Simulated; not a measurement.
Ir (fcc (Cu type)): measured values beside static-lattice DFT from the program (plane waves, PAW), each functional on its own relaxed cell.

Basis and source of the measured values:
- a, V: static lattice; 0 K; static lattice: zero-point anharmonic expansion removed; as given in Daniel Mejia-Rodriguez, S. B. Trickey, Physical review. B. (2018), arXiv:1807.09216
- B₀: static lattice; 0 K; corrected for temperature and zero-point phonon effects; as given in H. Levämäki, M. P. J. Punkkinen, K. Kokko et al., Physical Review B (2014), arXiv:1402.3671
- C11, C12, C44: temperature not stated; as given in Michael J. Mehl, Dimitrios A. Papaconstantopoulos, Physical review. B, Condensed matter (1996), arXiv:mtrl-th/9602003

| quantity | measured | LDA | PBE | PBE+D3(BJ) | PBEsol | r²SCAN | r²SCAN+D4 |
|---|---|---|---|---|---|---|---|
| a (Å) | 3.831 | … | 3.871 | 3.841 | 3.830 | 3.844 | 3.835 |
| V (Å³/atom) | 14.06 | … | 14.50 | 14.16 | 14.05 | 14.20 | 14.10 |
| B₀ (GPa) | 365 | … | 347 | 373 | 386 | 377 | 386 |
| C11 (GPa) | 590 | … | 585 | 628 | 646 | 635 | 649 |
| C12 (GPa) | 249 | … | 229 | 247 | 257 | 249 | 256 |
| C44 (GPa) | 262 | … | 256 | 281 | 284 | 277 | 285 |

Question: Complete the blanks.

Answer: 
- a (Å), LDA: 3.811
- V (Å³/atom), LDA: 13.84
- B₀ (GPa), LDA: 405
- C11 (GPa), LDA: 672
- C12 (GPa), LDA: 272
- C44 (GPa), LDA: 293

Errors where the measurement is reduced to the static lattice: a: LDA -0.5 %, PBE 1.0 %, PBE+D3(BJ) 0.2 %, PBEsol 0.0 %, r²SCAN 0.3 %, r²SCAN+D4 0.1 %; V: LDA -1.6 %, PBE 3.1 %, PBE+D3(BJ) 0.8 %, PBEsol -0.1 %, r²SCAN 1.0 %, r²SCAN+D4 0.3 %; B₀: LDA 10.9 %, PBE -4.8 %, PBE+D3(BJ) 2.3 %, PBEsol 5.8 %, r²SCAN 3.2 %, r²SCAN+D4 5.9 %.

Where the basis is not the static lattice, differences also hold thermal and zero-point effects, which the calculations leave out.

All cells were relaxed under the symmetry of their starts (and spin orders); stability against distortions was not tested throughout. Rows with no word on spin ran without spin polarisation. Spin–orbit coupling is left out wherever it is not named.

Potentials: the later of the program's two PAW sets.

The program is a plane-wave DFT code.
